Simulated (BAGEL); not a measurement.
**PBE0/def2-SVP (density fitting with qzvpp-jkfit) run of C3H8 (propane)**

What is the energy change on altering one bond length of C3H8 (propane) at PBE0/def2-SVP (density fitting with qzvpp-jkfit)? 

The calculation is run with BAGEL 1.2.2.

**Measured values to compare with.**

NIST CCCBDB quotes, for the gas: dipole moment 0.08 D.

The runs below are set against these values where they give the same quantity.

**1. Starting point**

C3H8: 11 atoms, total charge 0, spin state singlet. As SMILES, `CCC`. Geometry: relaxed at PBE0-D4/def2-TZVP.

Bond lengths: C1–C2 1.519 Å, C2–C3 1.519 Å, C1–H4 1.094 Å, C1–H5 1.094 Å, C1–H6 1.093 Å, C2–H7 1.095 Å, C2–H8 1.095 Å, C3–H9 1.093 Å, C3–H10 1.094 Å, C3–H11 1.094 Å. Some angles: C1–C2–C3 112.7°, C1–C2–H7 109.5°, C1–C2–H8 109.5°, C3–C2–H7 109.5°, C3–C2–H8 109.5°, C2–C1–H4 111.1°, C2–C1–H5 111.1°, C2–C1–H6 111.7°, C2–C3–H9 111.7°, C2–C3–H10 111.0°.

**2. The energy at PBE0/def2-SVP (density fitting with qzvpp-jkfit)**

The input, dft.json:

```json
{ "bagel": [

{
  "title": "molecule",
  "basis": "svp",
  "df_basis": "qzvpp-jkfit",
  "angstrom": true,
  "geometry": [
    { "atom": "C", "xyz": [      -0.832500,       0.724300,      -0.658500 ] },
    { "atom": "C", "xyz": [      -0.124000,       0.185100,       0.572600 ] },
    { "atom": "C", "xyz": [       0.924300,      -0.861400,       0.234500 ] },
    { "atom": "H", "xyz": [      -1.340400,      -0.077400,      -1.202300 ] },
    { "atom": "H", "xyz": [      -0.122300,       1.189000,      -1.348600 ] },
    { "atom": "H", "xyz": [      -1.581700,       1.475200,      -0.396800 ] },
    { "atom": "H", "xyz": [       0.347000,       1.012100,       1.114700 ] },
    { "atom": "H", "xyz": [      -0.861000,      -0.244700,       1.259400 ] },
    { "atom": "H", "xyz": [       1.423000,      -1.237800,       1.130800 ] },
    { "atom": "H", "xyz": [       1.692700,      -0.448800,      -0.425700 ] },
    { "atom": "H", "xyz": [       0.475000,      -1.715700,      -0.280200 ] }
  ]
},

{ "title": "ks", "xc_func": "pbe0", "charge": 0 },

{ "title": "print", "file": "orbitals.molden", "orbitals": true }

]}
```

The run is started by

```sh
$ BAGEL_NUM_THREADS=1 BAGEL dft.json > dft.out
```

The log of the run:

```text
* using 1 threads per process

  ===============================================================
  ===============================================================

  *** Geometry ***

  { "atom" : "C", "xyz" : [     -1.573197,      1.368729,     -1.244385 ] },
  { "atom" : "C", "xyz" : [     -0.234326,      0.349788,      1.082057 ] },
  { "atom" : "C", "xyz" : [      1.746674,     -1.627810,      0.443141 ] },
  { "atom" : "H", "xyz" : [     -2.532989,     -0.146265,     -2.272018 ] },
  { "atom" : "H", "xyz" : [     -0.231114,      2.246884,     -2.548485 ] },
  { "atom" : "H", "xyz" : [     -2.988980,      2.787724,     -0.749843 ] },
  { "atom" : "H", "xyz" : [      0.655735,      1.912592,      2.106478 ] },
  { "atom" : "H", "xyz" : [     -1.627054,     -0.462416,      2.379921 ] },
  { "atom" : "H", "xyz" : [      2.689080,     -2.339103,      2.136902 ] },
  { "atom" : "H", "xyz" : [      3.198739,     -0.848109,     -0.804456 ] },
  { "atom" : "H", "xyz" : [      0.897620,     -3.242203,     -0.529501 ] },

  Number of auxiliary basis functions:      369

  Since a DF basis is specified, we compute 2- and 3-index integrals:
    o Being stored without compression. Storage requirement is 0.020 GB

  Number of basis functions:       82
  Number of electrons      :       26

    * METHOD: MOLECULE                             0.15

  *** Kohn-Sham DFT ***

    * Removing 20306 points whose weight is below 1.00e-10
    * Grid points: 143660

  === Nuclear Repulsion ===
    82.7890005473

       - DIIS with orbital gradients will be used.

  === KS iteration (pbe0 / svp) ===
      0        -94.29991697          0.13978351           0.38
      1       -101.08325905          0.12171495           0.37
      2       -101.73259929          0.17312999           0.37
      3       -117.23982513          0.06165460           0.37
      4       -118.21175735          0.04291229           0.37
      5       -118.60245701          0.02905636           0.37
      6       -118.87936431          0.00746835           0.37
      7       -118.90097043          0.00105741           0.37
      8       -118.90136601          0.00012798           0.37
      9       -118.90137088          0.00002856           0.36
     10       -118.90137117          0.00000491           0.37
     11       -118.90137118          0.00000092           0.36
     12       -118.90137118          0.00000022           0.37
     13       -118.90137118          0.00000012           0.37
     14       -118.90137118          0.00000001           0.37
     15       -118.90137118          0.00000001           0.36
    * SCF iteration converged.

    * Permanent dipole moment:
           (    0.004288,    -0.006377,    -0.019687) a.u.

    * METHOD: KS                                   6.78

    * METHOD: PRINT                                0.02

  ===============================================================
```

Run time: 7.2 s. Hardware: 1 thread of Arm Neoverse V1, shared host; peak memory 0.51 GiB.

**3. The distorted shape at the same level**

The input, dft.json:

```json
{ "bagel": [

{
  "title": "molecule",
  "basis": "svp",
  "df_basis": "qzvpp-jkfit",
  "angstrom": "true",
  "geometry": [
    { "atom": "C", "xyz": [   -0.233118,    0.123558,   -0.867868 ] },
    { "atom": "C", "xyz": [    0.475382,   -0.415642,    0.363232 ] },
    { "atom": "C", "xyz": [    1.523682,   -1.462142,    0.025132 ] },
    { "atom": "H", "xyz": [   -0.741018,   -0.678142,   -1.411668 ] },
    { "atom": "H", "xyz": [    0.477082,    0.588258,   -1.557968 ] },
    { "atom": "H", "xyz": [   -1.581700,    1.475200,   -0.396800 ] },
    { "atom": "H", "xyz": [    0.946382,    0.411358,    0.905332 ] },
    { "atom": "H", "xyz": [   -0.261618,   -0.845442,    1.050032 ] },
    { "atom": "H", "xyz": [    2.022382,   -1.838542,    0.921432 ] },
    { "atom": "H", "xyz": [    2.292082,   -1.049542,   -0.635068 ] },
    { "atom": "H", "xyz": [    1.074382,   -2.316442,   -0.489568 ] }
  ]
},
{
  "title": "ks",
  "xc_func": "pbe0"
},
{
  "title": "print",
  "file": "orbitals.molden",
  "orbitals": "true"
}

]}
```

The run is started by

```sh
$ BAGEL_NUM_THREADS=1 BAGEL dft.json > dft.out
```

The log of the run:

```text
* using 1 threads per process

  ===============================================================
  ===============================================================

  *** Geometry ***

  { "atom" : "C", "xyz" : [     -0.440529,      0.233491,     -1.640033 ] },
  { "atom" : "C", "xyz" : [      0.898342,     -0.785450,      0.686409 ] },
  { "atom" : "C", "xyz" : [      2.879342,     -2.763048,      0.047493 ] },
  { "atom" : "H", "xyz" : [     -1.400321,     -1.281503,     -2.667666 ] },
  { "atom" : "H", "xyz" : [      0.901554,      1.111647,     -2.944133 ] },
  { "atom" : "H", "xyz" : [     -2.988980,      2.787724,     -0.749843 ] },
  { "atom" : "H", "xyz" : [      1.788403,      0.777354,      1.710830 ] },
  { "atom" : "H", "xyz" : [     -0.494386,     -1.597654,      1.984273 ] },
  { "atom" : "H", "xyz" : [      3.821748,     -3.474341,      1.741254 ] },
  { "atom" : "H", "xyz" : [      4.331407,     -1.983347,     -1.200105 ] },
  { "atom" : "H", "xyz" : [      2.030288,     -4.377441,     -0.925149 ] },

  Number of auxiliary basis functions:      369

  Since a DF basis is specified, we compute 2- and 3-index integrals:
    o Being stored without compression. Storage requirement is 0.020 GB

  Number of basis functions:       82
  Number of electrons      :       26

    * METHOD: MOLECULE                             0.15

  *** Kohn-Sham DFT ***

    * Removing 19320 points whose weight is below 1.00e-10
    * Grid points: 144646

  === Nuclear Repulsion ===
    80.6376735756

       - DIIS with orbital gradients will be used.

  === KS iteration (pbe0 / svp) ===
      0        -94.21823119          0.13833977           0.38
      1       -100.38701132          0.11600436           0.38
      2       -101.33756167          0.16717046           0.38
      3       -116.51989738          0.06508539           0.37
      4       -117.88653678          0.04695621           0.37
      5       -118.32173709          0.03369753           0.37
      6       -118.71567847          0.01201837           0.37
      7       -118.75065637          0.00720643           0.37
      8       -118.77471120          0.00110980           0.37
      9       -118.77523669          0.00028608           0.37
     10       -118.77527215          0.00007040           0.37
     11       -118.77527533          0.00001502           0.37
     12       -118.77527541          0.00000528           0.37
     13       -118.77527541          0.00000392           0.36
     14       -118.77527542          0.00000055           0.37
     15       -118.77527542          0.00000028           0.37
     16       -118.77527542          0.00000009           0.36
     17       -118.77527542          0.00000001           0.37
     18       -118.77527542          0.00000000           0.37
    * SCF iteration converged.

    * Permanent dipole moment:
           (   -0.384424,     0.369448,    -0.002420) a.u.

    * METHOD: KS                                   7.97

    * METHOD: PRINT                                0.02

  ===============================================================
```

Wall time 8.4 s (1 thread of Arm Neoverse V1, shared host); peak memory 0.51 GiB.

**4. Summary of results**

At PBE0/def2-SVP (density fitting with qzvpp-jkfit):

```
                                                         quantity          value
                                        first shape: total energy  -118.90137 Eh
                                       first shape: dipole moment         0.05 D
                                         first shape: HOMO energy       -9.08 eV
                                         first shape: LUMO energy        1.95 eV
                                       first shape: HOMO–LUMO gap       11.03 eV
                                    distorted shape: total energy  -118.77528 Eh
                                   distorted shape: dipole moment         1.36 D
                                     distorted shape: HOMO energy       -7.59 eV
                                     distorted shape: LUMO energy       -1.35 eV
                                   distorted shape: HOMO–LUMO gap        6.24 eV
energy change with the C1–H6 bond stretched from 1.093 to 1.967 Å       3.431 eV
```

What this shows: With the C1–H6 bond stretched from 1.093 to 1.967 Å the energy rises by 3.43 eV (331 kJ/mol). The first shape isn't relaxed at this level, so the change isn't measured from a minimum. A restricted reference can't describe the breaking bond well at this length. Experiment gives 0.08 D for the dipole moment (NIST CCCBDB), so the computed value is 0.03 D (33 %) too low.
